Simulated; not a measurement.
# CHB (triplet): one geometry, many settings at scale of all distances = 1.515

What do other methods and options give for CHB (triplet) at this geometry, and how long do they take?

Program: an electronic-structure code, Gaussian basis. Level of theory: the settings change from run to run. These are calculated values, not measurements.

14 further runs of the same task are left out: 13 that didn't finish, 1 set aside as unsound or not needed.

## 1. What is computed

The geometry derives from a PBE0/def2-TZVP stationary point (not a proven minimum). All distances are scaled together.

3 atoms, charge 0, spin multiplicity 3.

Atoms are counted from 1 here; the program's logs count them from 0.

No contacts short enough for the rule that draws bonds.

## 2. CASCI(2,6)/STO-3G

The input, in.yaml:

```yaml
crystal:
  periodic: [false, false, false]
  atoms:
    - {symbol: B, position_ang: [0.000000, 0.000000, 0.136455]}
    - {symbol: C, position_ang: [0.000000, 0.000000, -2.058658]}
    - {symbol: H, position_ang: [0.000000, 0.000000, 1.922203]}
basis:
  gaussian: {orbitals: STO-3G, fitting: {mean_field: def2-universal-jkfit}}
magnetization: {spin_polarized: false, initial_magnetization: 2}
correlation: {active_space: {window: {electrons: 2, orbitals: 6}, fixed_orbitals: true, states: [{multiplicity: 3, weights: [1, 1, 1]}], root: 0}}
```

Started as:

```console
$ dft run in.yaml --threads 1 --pin off --events-out ev --progress --plain --max-ram 2393MiB
```

What it wrote:

```text
Functional definition: HF
  name "HF"
  cite "Fock, Z. Phys. 61, 126 (1930) doi:10.1007/BF01340294"
  parent pbe
  exchange = exact_x
  correlation = 0
168 factors; integrals over basis functions are off by at most 6.8e-3 eV
mean field evaluation 1: about -1681.9503 eV, gradient 1.4e1 eV
mean field evaluation 2: about -1683.6043 eV, gradient 3.5e0 eV
mean field evaluation 4: about -1683.7304 eV, gradient 1.5e0 eV
mean field evaluation 8: about -1683.7668 eV, gradient 1.8e-4 eV
mean field evaluation 16: about -1682.1981 eV, gradient 5.3e-7 eV
mean field evaluation 32: about -1682.1478 eV, gradient 1.1e0 eV
mean field evaluation 64: about -1682.1879 eV, gradient 4.6e-1 eV
mean field -1683.76682514 eV, -61.8772895258 hartree, gradient 2.7e-7 eV, S^2 2.000000; 9 other end points of the search recorded, 0 dependent functions left out
reference -1683.76682514 eV, -61.8772895258 hartree; 7, 5 occupied and 4, 6 virtual orbitals, 168 factors
state -1683.77162450 eV, -61.8774658991 hartree
state -1681.95352947 eV, -61.8106521388 hartree
state -1681.95352947 eV, -61.8106521388 hartree
Total energy: -1683.77162450 eV, -61.8774658991 hartree
```

Run time: 0.15 s. Hardware: 1 thread of Intel Xeon Platinum 8488C, shared host.

From the report: 8 determinants; active occupations (of the averaged states) 0.67, 0.67, 0.67, 0.00, 0.00, 0.00.

## 3. CISD/aug-cc-pVDZ

The input, in.yaml:

```yaml
crystal:
  periodic: [false, false, false]
  atoms:
    - {symbol: B, position_ang: [0.000000, 0.000000, 0.136455]}
    - {symbol: C, position_ang: [0.000000, 0.000000, -2.058658]}
    - {symbol: H, position_ang: [0.000000, 0.000000, 1.922203]}
basis:
  gaussian: {orbitals: aug-cc-pVDZ}
magnetization: {spin_polarized: false, initial_magnetization: 2}
correlation: {active_space: {ras: {orbitals: [3, 2, 48], electrons: 8, max_holes: 2, max_particles: 2}, fixed_orbitals: true}}
scf: {lower_state_search: full}
```

Same command.

What it wrote, shortened:

```text
Functional definition: HF
  name "HF"
  cite "Fock, Z. Phys. 61, 126 (1930) doi:10.1007/BF01340294"
  parent pbe
[...]
555 factors; integrals over basis functions are off by at most 1.2e-3 eV
[...]
mean field -1708.10987143 eV, -62.7718799765 hartree, gradient 1.3e-6 eV, S^2 2.000000; 15 other end points of the search recorded, 0 dependent functions left out
reference -1708.10987143 eV, -62.7718799765 hartree; 7, 5 occupied and 48, 50 virtual orbitals, 555 factors
state -1713.13796250 eV, -62.9566589152 hartree
Total energy: -1713.13796250 eV, -62.9566589152 hartree
```

Wall time 4.1 s (1 thread of Intel Xeon Platinum 8488C, shared host).

From the report: 49,982 determinants.

## 4. CCSDT(Q)/6-31G

The input, in.yaml:

```yaml
crystal:
  periodic: [false, false, false]
  atoms:
    - {symbol: B, position_ang: [0.000000, 0.000000, 0.136455]}
    - {symbol: C, position_ang: [0.000000, 0.000000, -2.058658]}
    - {symbol: H, position_ang: [0.000000, 0.000000, 1.922203]}
basis:
  gaussian: {orbitals: 6-31G}
magnetization: {spin_polarized: false, initial_magnetization: 2}
hamiltonian: {xc: {name: PBE}}
correlation: {method: ccsdt_q, electrons: outside_noble_gas}
```

The command is unchanged.

What it wrote, shortened:

```text
Functional definition: PBE
  name "PBE"
  cite "Perdew, Burke & Ernzerhof, Phys. Rev. Lett. 77, 3865 (1996) doi:10.1103/PhysRevLett.77.3865"
  parent pbe
[...]
447 factors; integrals over basis functions are off by at most 1.1e-7 eV
[...]
mean field -1715.75296042 eV, -63.0527583163 hartree, gradient 1.1e-6 eV, S^2 2.000000; 6 other end points of the search recorded, 0 dependent functions left out
[...]
2 core orbitals not correlated: weight in the atoms' cores, before any rotation towards them, 1.000 or more for the frozen orbitals, at most 0.000 for the correlated occupied ones
reference -1706.05355362 eV, -62.6963116910 hartree; 5, 3 occupied and 13, 15 virtual orbitals, 447 factors
second order -4.13598159 eV of doubles, -0.63437104 eV of singles
cycle   1  -4.35165397 eV  change    4.1e-1 eV  update   1.7e-1
[...]
cycle  28  -5.40785852 eV  change   -3.2e-7 eV  update   3.4e-7
perturbative correction -0.04981273 eV, -0.0018305840 hartree
Total energy: -1711.51122487 eV, -62.8968774100 hartree
```

It took 3.2 s on 1 thread of Intel Xeon Platinum 8488C, shared host.

From the report: correlation -5.4577 eV; T1 0.038; largest double amplitude 0.18. The orbitals are Kohn-Sham ones, so correlation energy and T1 don't compare with those on Hartree-Fock orbitals.

## 5. CCSDT(Q) on ROHF/cc-pVDZ

Changes to in.yaml since step 4:

```diff
@@ -7,5 +7,4 @@
 basis:
-  gaussian: {orbitals: 6-31G}
+  gaussian: {orbitals: cc-pVDZ, fitting: {mean_field: def2-universal-jkfit}}
 magnetization: {spin_polarized: false, initial_magnetization: 2}
-hamiltonian: {xc: {name: PBE}}
-correlation: {method: ccsdt_q, electrons: outside_noble_gas}
+correlation: {method: ccsdt_q, electrons: valence}
```

Launched as before.

What it wrote, shortened:

```text
Functional definition: HF
  name "HF"
  cite "Fock, Z. Phys. 61, 126 (1930) doi:10.1007/BF01340294"
  parent pbe
[...]
168 factors; integrals over basis functions are off by at most 4.9e-1 eV
[...]
mean field -1708.00650123 eV, -62.7680811919 hartree, gradient 1.4e-6 eV, S^2 2.000000; 11 other end points of the search recorded, 0 dependent functions left out
[...]
determinant -1708.00650123 eV, -62.7680811919 hartree, with singles and doubles -1713.32840767 eV, -62.9636576463 hartree
determinant -1706.21138398 eV, -62.7021118496 hartree, with singles and doubles -1711.63674278 eV, -62.9014901080 hartree
determinant -1706.16642775 eV, -62.7004597386 hartree, with singles and doubles -1711.58923493 eV, -62.8997442267 hartree
determinant -1704.68459248 eV, -62.6460032969 hartree, with singles and doubles -1710.33352585 eV, -62.8535977691 hartree
2 core orbitals not correlated: weight in the atoms' cores, before any rotation towards them, 1.000 or more for the frozen orbitals, at most 0.000 for the correlated occupied ones
reference -1708.00650123 eV, -62.7680811919 hartree; 5, 3 occupied and 26, 28 virtual orbitals, 168 factors
second order -3.78488908 eV of doubles, -0.08110043 eV of singles
cycle   1  -4.67266079 eV  change   -8.1e-1 eV  update   1.1e-1
[...]
cycle  30  -5.73981953 eV  change   -1.2e-7 eV  update   1.9e-7
perturbative correction -0.03422598 eV, -0.0012577816 hartree
Total energy: -1713.78054674 eV, -62.9802734505 hartree
```

Wall time 5.5 s (1 thread of Intel Xeon Platinum 8488C, shared host).

From the report: correlation -5.7740 eV; T1 0.095; largest double amplitude 0.18.

## 6. CCSDT/6-31G

The input, in.yaml:

```yaml
crystal:
  periodic: [false, false, false]
  atoms:
    - {symbol: B, position_ang: [0.000000, 0.000000, 0.136455]}
    - {symbol: C, position_ang: [0.000000, 0.000000, -2.058658]}
    - {symbol: H, position_ang: [0.000000, 0.000000, 1.922203]}
basis:
  gaussian: {orbitals: 6-31G}
magnetization: {spin_polarized: true, initial_magnetization: 2}
hamiltonian: {xc: {name: r2SCAN}}
correlation: {method: ccsdt, electrons: outside_noble_gas, diis_vectors: 12}
output: {forces: true}
```

The command is unchanged.

What it wrote, shortened:

```text
Functional definition: r2SCAN
  name "r2SCAN"
  cite "Furness, Kaplan, Ning, Perdew & Sun, J. Phys. Chem. Lett. 11, 8208 (2020) doi:10.1021/acs.jpclett.0c02405"
  cite "Furness, Kaplan, Ning, Perdew & Sun, J. Phys. Chem. Lett. 11, 9248 (2020) doi:10.1021/acs.jpclett.0c03077"
  parent r2scan
[...]
447 factors; integrals over basis functions are off by at most 1.1e-7 eV
[...]
mean field -1717.02013940 eV, -63.0993262847 hartree, gradient 3.7e-6 eV, S^2 2.045801; 6 other end points of the search recorded, 0 dependent functions left out
2 core orbitals not correlated: weight in the atoms' cores, before any rotation towards them, 1.000 or more for the frozen orbitals, at most 0.000 for the correlated occupied ones
reference -1706.54454469 eV, -62.7143552798 hartree; 5, 3 occupied and 13, 15 virtual orbitals, 447 factors
second order -3.71875001 eV of doubles, -0.46253378 eV of singles
cycle   1  -3.98617683 eV  change    1.9e-1 eV  update   1.6e-1
[...]
cycle  24  -4.94675924 eV  change   -2.9e-7 eV  update   5.9e-7
[...]
Total energy: -1711.49130392 eV, -62.8961453287 hartree
Atom 0 at     0.000000     0.000000     0.136455 Å, force    -0.000000    -0.000000    -0.331476 eV/Å
Atom 1 at     0.000000     0.000000    -2.058658 Å, force    -0.000000     0.000000     2.953413 eV/Å
Atom 2 at     0.000000     0.000000     1.922203 Å, force     0.000000    -0.000000    -2.621937 eV/Å
Dipole moment:     0.000000     0.000000     0.310037 e Å
```

It took 5.5 s on 1 thread of Intel Xeon Platinum 8488C, shared host.

From the report: ⟨S²⟩ of the determinant 2.046 (pure triplet: 2.00); correlation -4.9468 eV; T1 0.017; largest double amplitude 0.18. The orbitals are Kohn-Sham ones, so correlation energy and T1 don't compare with those on Hartree-Fock orbitals.

## 7. All runs side by side

Where basis and cores are those of an earlier FCI/6-31G run (-1711.5692 eV), and the state is the same kind, the miss against it is given.

```csv
level,correlated,functions,energy (eV),from FCI (meV),time
"CASCI(2,6)/STO-3G (lowest root of an average)",,11,-1683.7716,,0.15 s
CISD/aug-cc-pVDZ,outside noble gas,55,-1713.1380,,4.1 s
CCSDT(Q)/6-31G (on PBE orbitals),outside noble gas,20,-1711.5112,58.0,3.2 s
CCSDT(Q) on ROHF/cc-pVDZ,valence,33,-1713.7805,,5.5 s
CCSDT/6-31G (on r2SCAN orbitals),outside noble gas,20,-1711.4913,77.9,5.5 s
```

## 8. Summary of results

| quantity | value |
| --- | --- |
| runs | 5 |
| quickest | CASCI(2,6)/STO-3G (lowest root of an average), 0.15 s |
| slowest | CCSDT(Q) on ROHF/cc-pVDZ, 5.5 s |

Total energies in different bases, with other cores or another treatment of relativity can't be set against each other. CCSDT(Q) on ROHF/cc-pVDZ took 37 times as long as CASCI(2,6)/STO-3G (lowest root of an average); the jobs differ in more than the method. Among the correlated runs with a miss given, it spans +58 to +78 meV. Cores frozen from Kohn-Sham orbitals shift the total energy.
